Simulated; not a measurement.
# CHSi (quartet): one geometry, many settings at distance Si1–H3 = 1.345 Å

Aim: run CHSi (quartet) at one geometry under a spread of methods and options, and see what each costs and gives.

Method: the settings change from run to run; program: unnamed code, Gaussian basis.

14 further runs of the same task are left out: 2 for a mislabelled method, 7 that didn't finish, 5 set aside as unsound or not needed.

## (1) The geometry

The geometry derives from a PBE0/def2-TZVP stationary point (not a proven minimum). One bond is set to the value named and the two fragments are kept rigid.

3 atoms, charge 0, spin multiplicity 4.

Atoms are counted from 1 here; the program's logs count them from 0.

Bond lengths: Si1–C2 1.840 Å, Si1–H3 1.345 Å. Angles: C2–Si1–H3 97.9°.

## (2) CASCI(3,9)/6-31G

in.yaml

```yaml
crystal:
  periodic: [false, false, false]
  atoms:
    - {symbol: Si, position_ang: [0.000000, -0.078746, 0.528257]}
    - {symbol: C, position_ang: [0.000000, 0.080707, -1.304728]}
    - {symbol: H, position_ang: [0.000000, 1.232479, 0.827780]}
basis:
  gaussian: {orbitals: 6-31G}
magnetization: {spin_polarized: false, initial_magnetization: 3}
correlation: {active_space: {window: {electrons: 3, orbitals: 9}, fixed_orbitals: true}}
scf: {lower_state_search: off}
output: {forces: true}
```

On the command line:

```bash
$ dft run in.yaml --threads 1 --pin off --events-out ev --progress --plain --max-ram 2393MiB
```

What it wrote:

```text
Functional definition: HF
  name "HF"
  cite "Fock, Z. Phys. 61, 126 (1930) doi:10.1007/BF01340294"
  parent pbe
  exchange = exact_x
  correlation = 0
these checks for a lower state are left out or cut short: starts, cluster_reference, orbital_swaps, neighbouring_geometries, increment
299 factors; integrals over basis functions are off by at most 1.7e-4 eV
mean field evaluation 1: about -8899.7008 eV, gradient 8.0e0 eV
mean field evaluation 2: about -8899.7035 eV, gradient 8.0e0 eV
mean field evaluation 4: about -8900.6096 eV, gradient 2.8e0 eV
mean field evaluation 8: about -8901.0352 eV, gradient 2.0e0 eV
mean field evaluation 16: about -8901.3008 eV, gradient 1.4e-6 eV
mean field -8901.30083454 eV, -327.1167721508 hartree, gradient 7.8e-6 eV, S^2 3.750000; 0 other end points of the search recorded, 0 dependent functions left out
reference -8901.30083454 eV, -327.1167721508 hartree; 12, 9 occupied and 12, 15 virtual orbitals, 299 factors
state -8901.31428811 eV, -327.1172665606 hartree
the calculation of the forces begins
Total energy: -8901.31428811 eV, -327.1172665606 hartree
Atom 0 at     0.000000    -0.078746     0.528257 Å, force     0.000000    -4.662012     0.659200 eV/Å
Atom 1 at     0.000000     0.080707    -1.304728 Å, force     0.000000     0.194743    -1.602269 eV/Å
Atom 2 at     0.000000     1.232479     0.827780 Å, force    -0.000000     4.467269     0.943069 eV/Å
Dipole moment:     0.000000     0.206085     0.061486 e Å
Checks for a lower state left out: starts, cluster_reference, orbital_swaps, neighbouring_geometries, increment
```

Wall time 0.21 s (1 thread of AMD EPYC 9R14, shared host).

From the report: 46 determinants; active occupations 1.00, 1.00, 1.00, 0.00, 0.00, 0.00, 0.00, 0.00, 0.00.

## (3) CCSD(T)/def2-mTZVP

in.yaml

```yaml
crystal:
  periodic: [false, false, false]
  atoms:
    - {symbol: Si, position_ang: [0.000000, -0.078746, 0.528257]}
    - {symbol: C, position_ang: [0.000000, 0.080707, -1.304728]}
    - {symbol: H, position_ang: [0.000000, 1.232479, 0.827780]}
basis:
  gaussian: {orbitals: def2-mTZVP, fitting: {mean_field: def2-universal-jkfit}}
magnetization: {spin_polarized: true, initial_magnetization: 3}
hamiltonian: {xc: {name: PBE0}}
correlation: {method: ccsd_t, electrons: all, diis_vectors: 4}
scf: {lower_state_search: off}
```

The command is unchanged.

What it wrote, cut to the lines that bear on the results:

```text
Functional definition: PBE0
  name "PBE0"
  cite "Adamo & Barone, J. Chem. Phys. 110, 6158 (1999) doi:10.1063/1.478522"
  cite "Perdew, Burke & Ernzerhof, Phys. Rev. Lett. 77, 3865 (1996) doi:10.1103/PhysRevLett.77.3865"
  parent pbe
[...]
221 factors; integrals over basis functions are off by at most 4.7e-1 eV
[...]
mean field -8919.01510762 eV, -327.7677596794 hartree, gradient 3.0e-6 eV, S^2 3.759963; 0 other end points of the search recorded, 0 dependent functions left out
reference -8902.66115367 eV, -327.1667629568 hartree; 12, 9 occupied and 32, 35 virtual orbitals, 221 factors
second order -5.56426432 eV of doubles, -0.27288400 eV of singles
cycle   1  -6.14424628 eV  change   -3.1e-1 eV  update   6.9e-2
[...]
cycle  12  -6.40970360 eV  change    1.4e-5 eV  update   2.5e-5
perturbative correction -0.23455278 eV, -0.0086196556 hartree
Total energy: -8909.30541005 eV, -327.4109348751 hartree
Checks for a lower state left out: stability, starts, cluster_reference, orbital_swaps, neighbouring_geometries, increment
```

Wall time 1.5 s (1 thread of AMD EPYC 9R14, shared host).

From the report: ⟨S²⟩ of the determinant 3.760 (pure quartet: 3.75); correlation -6.6443 eV; T1 0.012; largest double amplitude 0.10. The orbitals are Kohn-Sham ones, so correlation energy and T1 don't compare with those on Hartree-Fock orbitals.

## (4) NEVPT2(5,8)/6-31G

in.yaml

```yaml
crystal:
  periodic: [false, false, false]
  atoms:
    - {symbol: Si, position_ang: [0.000000, -0.078746, 0.528257]}
    - {symbol: C, position_ang: [0.000000, 0.080707, -1.304728]}
    - {symbol: H, position_ang: [0.000000, 1.232479, 0.827780]}
basis:
  gaussian: {orbitals: 6-31G}
magnetization: {spin_polarized: false, initial_magnetization: 3}
correlation: {method: sc_nevpt2, electrons: outside_noble_gas, active_space: {window: {electrons: 5, orbitals: 8}}}
```

The command is unchanged.

What it wrote:

```text
Functional definition: HF
  name "HF"
  cite "Fock, Z. Phys. 61, 126 (1930) doi:10.1007/BF01340294"
  parent pbe
  exchange = exact_x
  correlation = 0
299 factors; integrals over basis functions are off by at most 1.7e-4 eV
mean field evaluation 1: about -8899.7008 eV, gradient 8.0e0 eV
mean field evaluation 2: about -8899.7035 eV, gradient 8.0e0 eV
mean field evaluation 4: about -8900.6096 eV, gradient 2.8e0 eV
mean field evaluation 8: about -8901.0352 eV, gradient 2.0e0 eV
mean field evaluation 16: about -8901.3008 eV, gradient 1.4e-6 eV
mean field evaluation 32: about -8901.3008 eV, gradient 5.0e-2 eV
mean field evaluation 64: about -8899.2217 eV, gradient 8.9e0 eV
mean field -8901.30083454 eV, -327.1167721508 hartree, gradient 7.8e-6 eV, S^2 3.750000; 8 other end points of the search recorded, 0 dependent functions left out
reference -8901.30083454 eV, -327.1167721508 hartree; 12, 9 occupied and 12, 15 virtual orbitals, 299 factors
state -8902.44232755 eV, -327.1587212454 hartree
state -8902.44232755 eV, -327.1587212454 hartree; corrected -8903.40646030 eV, -327.1941524705 hartree
Total energy: -8903.40646030 eV, -327.1941524705 hartree
```

It took 2 s on 1 thread of AMD EPYC 9R14, shared host.

From the report: 300 determinants; active occupations 1.97, 1.00, 0.99, 0.99, 0.02, 0.02, 0.01, 0.01.

## (5) CCSD(T) on UHF/6-31G

in.yaml

```yaml
crystal:
  periodic: [false, false, false]
  atoms:
    - {symbol: Si, position_ang: [0.000000, -0.078746, 0.528257]}
    - {symbol: C, position_ang: [0.000000, 0.080707, -1.304728]}
    - {symbol: H, position_ang: [0.000000, 1.232479, 0.827780]}
basis:
  gaussian: {orbitals: 6-31G}
magnetization: {spin_polarized: true, initial_magnetization: 3}
correlation: {method: ccsd_t, electrons: outside_noble_gas}
accuracy: high
output: {forces: true}
```

The command is unchanged.

What it wrote, cut to the lines that bear on the results:

```text
Functional definition: HF
  name "HF"
  cite "Fock, Z. Phys. 61, 126 (1930) doi:10.1007/BF01340294"
  parent pbe
[...]
536 factors; integrals over basis functions are off by at most 3.7e-9 eV
[...]
mean field -8901.38489861 eV, -327.1198614484 hartree, gradient 1.3e-8 eV, S^2 3.902568; 8 other end points of the search recorded, 0 dependent functions left out
determinant -8901.38489861 eV, -327.1198614484 hartree, with singles and doubles -8903.97334918 eV, -327.2149852525 hartree
determinant -8900.10798553 eV, -327.0729357585 hartree, with singles and doubles -8903.00056339 eV, -327.1792360341 hartree
determinant -8899.61437381 eV, -327.0547958622 hartree, with singles and doubles -8902.52112167 eV, -327.1616168759 hartree
determinant -8901.36759664 eV, -327.1192256128 hartree, with singles and doubles -8903.99171539 eV, -327.2156601981 hartree
[...]
6 core orbitals not correlated: weight in the atoms' cores, before any rotation towards them, 1.000 or more for the frozen orbitals, at most 0.000 for the correlated occupied ones
reference -8901.36759664 eV, -327.1192256128 hartree; 6, 3 occupied and 12, 15 virtual orbitals, 536 factors
second order -1.86393772 eV of doubles, -0.00000000 eV of singles
cycle   1  -2.62995429 eV  change   -3.3e-6 eV  update   4.4e-6
[...]
cycle  16  -2.62996030 eV  change    1.0e-9 eV  update  8.6e-10
perturbative correction -0.07011391 eV, -0.0025766388 hartree
[...]
Total energy: -8904.06767085 eV, -327.2184515100 hartree
Atom 0 at     0.000000    -0.078746     0.528257 Å, force     0.000000    -4.937629     0.660163 eV/Å
Atom 1 at     0.000000     0.080707    -1.304728 Å, force     0.000000     0.126604    -1.801200 eV/Å
Atom 2 at     0.000000     1.232479     0.827780 Å, force    -0.000000     4.811025     1.141037 eV/Å
Dipole moment:     0.000000     0.118740     0.142584 e Å
```

Wall time 1.5 s (1 thread of AMD EPYC 9R14, shared host).

From the report: ⟨S²⟩ of the determinant 3.761 (pure quartet: 3.75); correlation -2.7001 eV; T1 0.047; largest double amplitude 0.12.

## (6) CCSD(T) on ROHF/def2-mTZVP

Changes to in.yaml since step 5:

```diff
@@ -7,6 +7,5 @@
 basis:
-  gaussian: {orbitals: 6-31G}
-magnetization: {spin_polarized: true, initial_magnetization: 3}
+  gaussian: {orbitals: def2-mTZVP}
+magnetization: {spin_polarized: false, initial_magnetization: 3}
 correlation: {method: ccsd_t, electrons: outside_noble_gas}
-accuracy: high
 output: {forces: true}
```

The command is unchanged.

What it wrote, cut to the lines that bear on the results:

```text
Functional definition: HF
  name "HF"
  cite "Fock, Z. Phys. 61, 126 (1930) doi:10.1007/BF01340294"
  parent pbe
[...]
391 factors; integrals over basis functions are off by at most 1.4e-3 eV
[...]
mean field -8903.15379217 eV, -327.1848670880 hartree, gradient 4.6e-6 eV, S^2 3.750000; 11 other end points of the search recorded, 0 dependent functions left out
[...]
determinant -8903.15379217 eV, -327.1848670880 hartree, with singles and doubles -8907.67838367 eV, -327.3511427586 hartree
determinant -8901.07531665 eV, -327.1084845213 hartree, with singles and doubles -8906.32689281 eV, -327.3014763857 hartree
determinant -8900.90535601 eV, -327.1022385829 hartree, with singles and doubles -8905.75172179 eV, -327.2803392405 hartree
determinant -8900.77517677 eV, -327.0974545842 hartree, with singles and doubles -8906.00999970 eV, -327.2898307785 hartree
[...]
6 core orbitals not correlated: weight in the atoms' cores, before any rotation towards them, 1.000 or more for the frozen orbitals, at most 0.000 for the correlated occupied ones
reference -8903.15379217 eV, -327.1848670880 hartree; 6, 3 occupied and 32, 35 virtual orbitals, 391 factors
second order -3.49690114 eV of doubles, -0.04659272 eV of singles
cycle   1  -4.52437272 eV  change    2.2e-4 eV  update   4.4e-3
[...]
cycle  12  -4.53299663 eV  change   -2.8e-7 eV  update   1.3e-6
perturbative correction -0.17136410 eV, -0.0062975146 hartree
[...]
Total energy: -8907.85815291 eV, -327.3577491561 hartree
Atom 0 at     0.000000    -0.078746     0.528257 Å, force    -0.000000    -4.066706    -0.548263 eV/Å
Atom 1 at     0.000000     0.080707    -1.304728 Å, force     0.000000     0.026594    -0.384158 eV/Å
Atom 2 at     0.000000     1.232479     0.827780 Å, force    -0.000000     4.040112     0.932421 eV/Å
Dipole moment:    -0.000000     0.042486     0.277864 e Å
```

It took 3.1 s on 1 thread of AMD EPYC 9R14, shared host.

From the report: correlation -4.7044 eV; T1 0.058; largest double amplitude 0.09.

## (7) MP2 on UHF/def2-mTZVP

in.yaml

```yaml
crystal:
  periodic: [false, false, false]
  atoms:
    - {symbol: Si, position_ang: [0.000000, -0.078746, 0.528257]}
    - {symbol: C, position_ang: [0.000000, 0.080707, -1.304728]}
    - {symbol: H, position_ang: [0.000000, 1.232479, 0.827780]}
basis:
  gaussian: {orbitals: def2-mTZVP, fitting: {mean_field: def2-universal-jkfit}}
magnetization: {spin_polarized: true, initial_magnetization: 3}
correlation: {method: mp2, electrons: outside_noble_gas}
```

Same command.

What it wrote:

```text
Functional definition: HF
  name "HF"
  cite "Fock, Z. Phys. 61, 126 (1930) doi:10.1007/BF01340294"
  parent pbe
  exchange = exact_x
  correlation = 0
221 factors; integrals over basis functions are off by at most 4.7e-1 eV
mean field evaluation 1: about -8901.5697 eV, gradient 9.7e0 eV
mean field evaluation 2: about -8902.4628 eV, gradient 4.8e0 eV
mean field evaluation 4: about -8902.9177 eV, gradient 1.7e0 eV
mean field evaluation 8: about -8903.2373 eV, gradient 2.0e-1 eV
mean field evaluation 16: about -8901.5697 eV, gradient 9.7e0 eV
mean field evaluation 32: about -8901.8567 eV, gradient 2.3e-6 eV
mean field -8903.26894721 eV, -327.1890989577 hartree, gradient 6.4e-6 eV, S^2 3.949423; 6 other end points of the search recorded, 0 dependent functions left out
6 core orbitals not correlated: weight in the atoms' cores, before any rotation towards them, 1.000 or more for the frozen orbitals, at most 0.000 for the correlated occupied ones
reference -8903.26894721 eV, -327.1890989577 hartree; 6, 3 occupied and 32, 35 virtual orbitals, 221 factors
second order -3.33773764 eV of doubles, -0.00000000 eV of singles
Total energy: -8906.60668485 eV, -327.3117585535 hartree
```

It took 0.3 s on 1 thread of AMD EPYC 9R14, shared host.

From the report: ⟨S²⟩ of the determinant 3.949 (pure quartet: 3.75).

## (8) CCSDT on ROHF/def2-SVP

in.yaml

```yaml
crystal:
  periodic: [false, false, false]
  atoms:
    - {symbol: Si, position_ang: [0.000000, -0.078746, 0.528257]}
    - {symbol: C, position_ang: [0.000000, 0.080707, -1.304728]}
    - {symbol: H, position_ang: [0.000000, 1.232479, 0.827780]}
basis:
  gaussian: {orbitals: def2-SVP}
magnetization: {spin_polarized: false, initial_magnetization: 3}
correlation: {method: ccsdt, electrons: valence}
```

The command is unchanged.

What it wrote, cut to the lines that bear on the results:

```text
Functional definition: HF
  name "HF"
  cite "Fock, Z. Phys. 61, 126 (1930) doi:10.1007/BF01340294"
  parent pbe
[...]
624 factors; integrals over basis functions are off by at most 1.7e-7 eV
[...]
mean field -8899.46041293 eV, -327.0491379041 hartree, gradient 4.0e-6 eV, S^2 3.750000; 11 other end points of the search recorded, 0 dependent functions left out
[...]
determinant -8899.46041293 eV, -327.0491379041 hartree, with singles and doubles -8904.21224315 eV, -327.2237644438 hartree
determinant -8897.43508481 eV, -326.9747084688 hartree, with singles and doubles -8902.86326254 eV, -327.1741903208 hartree
determinant -8897.10633141 eV, -326.9626270039 hartree, with singles and doubles -8902.13351674 eV, -327.1473726572 hartree
determinant -8896.98767828 eV, -326.9582665818 hartree, with singles and doubles -8902.45490646 eV, -327.1591835117 hartree
determinant -8896.89474237 eV, -326.9548512504 hartree, with singles and doubles -8902.39720026 eV, -327.1570628480 hartree
determinant -8896.43375855 eV, -326.9379104073 hartree, with singles and doubles -8902.22342689 eV, -327.1506767945 hartree
6 core orbitals not correlated: weight in the atoms' cores, before any rotation towards them, 1.000 or more for the frozen orbitals, at most 0.000 for the correlated occupied ones
reference -8899.46041293 eV, -327.0491379041 hartree; 6, 3 occupied and 25, 28 virtual orbitals, 624 factors
second order -3.66818410 eV of doubles, -0.04546036 eV of singles
cycle   1  -4.35758226 eV  change   -6.4e-1 eV  update   8.6e-2
[...]
cycle  25  -4.97302325 eV  change    6.4e-7 eV  update   3.7e-7
Total energy: -8904.43343618 eV, -327.2318931377 hartree
```

Wall time 4.4 s (1 thread of AMD EPYC 9R14, shared host).

From the report: correlation -4.9730 eV; T1 0.063; largest double amplitude 0.14.

## (9) NEVPT4(SD)(5,7)/6-31G

Changes to in.yaml since step 8:

```diff
@@ -7,4 +7,7 @@
 basis:
-  gaussian: {orbitals: def2-SVP}
+  gaussian: {orbitals: 6-31G}
 magnetization: {spin_polarized: false, initial_magnetization: 3}
-correlation: {method: ccsdt, electrons: valence}
+hamiltonian: {pseudopotentials: {relativity: scalar}}
+correlation: {method: fic_nevpt4_sd, electrons: outside_noble_gas, active_space: {window: {electrons: 5, orbitals: 7}, states: [{multiplicity: 4, weights: [1, 0.5, 1]}]}}
+accuracy: high
+scf: {lower_state_search: full}
```

The command is unchanged.

What it wrote, cut to the lines that bear on the results:

```text
Functional definition: HF
  name "HF"
  cite "Fock, Z. Phys. 61, 126 (1930) doi:10.1007/BF01340294"
  parent pbe
[...]
536 factors; integrals over basis functions are off by at most 3.7e-9 eV
[...]
mean field -8916.52495748 eV, -327.6762483496 hartree, gradient 2.7e-8 eV, S^2 3.750000; 13 other end points of the search recorded, 0 dependent functions left out
reference -8916.52495748 eV, -327.6762483496 hartree; 12, 9 occupied and 12, 15 virtual orbitals, 536 factors
state -8917.17643542 eV, -327.7001897222 hartree
state -8916.47071238 eV, -327.6742548792 hartree
state -8915.15038288 eV, -327.6257336647 hartree
state -8917.17643542 eV, -327.7001897222 hartree; corrected -8919.20885187 eV, -327.7748796495 hartree
state -8916.47071238 eV, -327.6742548792 hartree; corrected -8918.52982126 eV, -327.7499257345 hartree
state -8915.15038288 eV, -327.6257336647 hartree; corrected -8917.13219429 eV, -327.6985638909 hartree
Total energy: -8918.24238272 eV, -327.7393625630 hartree
Relativity: scalar
```

Run time: 2.2 s. Hardware: 1 thread of AMD EPYC 9R14, shared host.

From the report: 130 determinants; active occupations (of the averaged states) 1.48, 1.28, 0.99, 0.97, 0.26, 0.01, 0.00.

## (10) CCSD on UHF/6-31G*

in.yaml

```yaml
crystal:
  periodic: [false, false, false]
  atoms:
    - {symbol: Si, position_ang: [0.000000, -0.078746, 0.528257]}
    - {symbol: C, position_ang: [0.000000, 0.080707, -1.304728]}
    - {symbol: H, position_ang: [0.000000, 1.232479, 0.827780]}
basis:
  gaussian: {orbitals: "6-31G*"}
magnetization: {spin_polarized: true, initial_magnetization: 3}
correlation: {method: ccsd, electrons: all}
output: {forces: true}
```

Launched as before.

What it wrote, cut to the lines that bear on the results:

```text
Functional definition: HF
  name "HF"
  cite "Fock, Z. Phys. 61, 126 (1930) doi:10.1007/BF01340294"
  parent pbe
[...]
342 factors; integrals over basis functions are off by at most 9.1e-4 eV
[...]
mean field -8902.51959200 eV, -327.1615606616 hartree, gradient 1.5e-6 eV, S^2 3.950039; 7 other end points of the search recorded, 0 dependent functions left out
determinant -8902.51959200 eV, -327.1615606616 hartree, with singles and doubles -8907.19249164 eV, -327.3332865560 hartree
determinant -8901.10107978 eV, -327.1094312988 hartree, with singles and doubles -8905.82970734 eV, -327.2832051566 hartree
determinant -8900.61861809 eV, -327.0917011587 hartree, with singles and doubles -8905.43185559 eV, -327.2685843745 hartree
determinant -8902.48776555 eV, -327.1603910612 hartree, with singles and doubles -8907.21913395 eV, -327.3342656425 hartree
determinant -8902.51959200 eV, -327.1615606616 hartree, with singles and doubles -8907.21604439 eV, -327.3341521035 hartree
determinant -8902.48776555 eV, -327.1603910612 hartree, with singles and doubles -8907.22544765 eV, -327.3344976668 hartree
reference -8902.48776555 eV, -327.1603910612 hartree; 12, 9 occupied and 24, 27 virtual orbitals, 342 factors
second order -3.77920954 eV of doubles, -0.00000000 eV of singles
cycle   1  -4.73768661 eV  change   -4.5e-6 eV  update   3.8e-6
[...]
cycle   3  -4.73769307 eV  change   -9.7e-7 eV  update   1.1e-6
[...]
Total energy: -8907.22545863 eV, -327.3344980703 hartree
Atom 0 at     0.000000    -0.078746     0.528257 Å, force    -0.000000    -4.389950    -0.631022 eV/Å
Atom 1 at     0.000000     0.080707    -1.304728 Å, force    -0.000000     0.056427    -0.318767 eV/Å
Atom 2 at     0.000000     1.232479     0.827780 Å, force     0.000000     4.333522     0.949789 eV/Å
Dipole moment:     0.000000     0.103707     0.184896 e Å
```

It took 5.5 s on 1 thread of AMD EPYC 9R14, shared host.

From the report: ⟨S²⟩ of the determinant 3.764 (pure quartet: 3.75); correlation -4.7377 eV; T1 0.031; largest double amplitude 0.10.

## (11) All runs side by side

Where basis and cores are those of an earlier FCI/6-31G run (-8904.1085 eV), and the state is the same kind, the miss against it is given.

```
                                                         level         correlated  functions  energy (eV)  from FCI (meV)    time
                                              CASCI(3,9)/6-31G                            24   -8901.3143          2794.2  0.21 s
                         CCSD(T)/def2-mTZVP (on PBE0 orbitals)                all         44   -8909.3054                   1.5 s
                                             NEVPT2(5,8)/6-31G  outside noble gas         24   -8903.4065           702.0     2 s
                                          CCSD(T) on UHF/6-31G  outside noble gas         24   -8904.0677            40.8   1.5 s
                                    CCSD(T) on ROHF/def2-mTZVP  outside noble gas         44   -8907.8582                   3.1 s
                                         MP2 on UHF/def2-mTZVP  outside noble gas         44   -8906.6067                   0.3 s
                                        CCSDT on ROHF/def2-SVP            valence         37   -8904.4334                   4.4 s
NEVPT4(SD)(5,7)/6-31G (mean of several states, relativity set)  outside noble gas         24   -8918.2424                   2.2 s
                                            CCSD on UHF/6-31G*                all         36   -8907.2255                   5.5 s
```

## (12) Results

| quantity | value |
| --- | --- |
| runs | 9 |
| quickest | CASCI(3,9)/6-31G, 0.21 s |
| slowest | CCSD on UHF/6-31G*, 5.5 s |

In words: Total energies in different bases, with other cores or another treatment of relativity can't be set against each other. CCSD on UHF/6-31G* took 26 times as long as CASCI(3,9)/6-31G; the jobs differ in more than the method. Among the correlated runs with a miss given, it spans +41 to +702 meV. Hartree-Fock, CASSCF and CASCI lack dynamic correlation by design.
